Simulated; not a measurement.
**Antiferromagnetic bcc Cr, magnetic moment**

Reference value: 0.62 μB (measured, temperature not stated, peak site moment of an incommensurate spin density wave, the measured ground state, so most sites carry less; as tabulated in Houchins and Viswanathan (2017), arXiv:1706.00416).

Question: Put these levels in order of the magnetic moment that they give for antiferromagnetic bcc Cr, smallest first: LDA, PBE, PBE-D4, r²SCAN, r²SCANh.

Answer: LDA (0.49 μB), PBE-D4 (0.70 μB), PBE (1.02 μB), r²SCAN (2.51 μB), r²SCANh (3.01 μB)

Unless a cell is named, each level is at its own relaxed cell (PBE 11.77, PBE-D4 11.39, r²SCAN 12.98, r²SCANh 13.79 Å³/atom).

Differences against the reference: LDA -0.13 μB, PBE +0.40 μB, PBE-D4 +0.08 μB, r²SCAN +1.89 μB, r²SCANh +2.39 μB.

Computed moments are spin moments: for ferromagnetic elements the cell's total per atom, else within a sphere about the site; measured ones can hold an orbital part. Other magnetic orders were not compared. Spin-polarised runs: PBE (opposed moments), LDA (opposed moments), r²SCANh (opposed moments), r²SCAN (opposed moments), PBE-D4 (opposed moments). PBE, LDA, r²SCANh, r²SCAN, PBE-D4: the commensurate order stands in for chromium's spin-density wave, and the size of the moments varies much between levels. r²SCANh: the cell is over a tenth larger than the published one: the level's own overestimate first of all, though another phase or state, or a fault of the published cell, is possible. Values are at the level's own equilibrium cell; LDA at the measured cell. Cutoffs and k meshes differ between the levels. The program's density-functional and Hartree–Fock values are scalar-relativistic unless marked +SOC, with PAW data made under PBE.

Differences are worked out from the printed values.
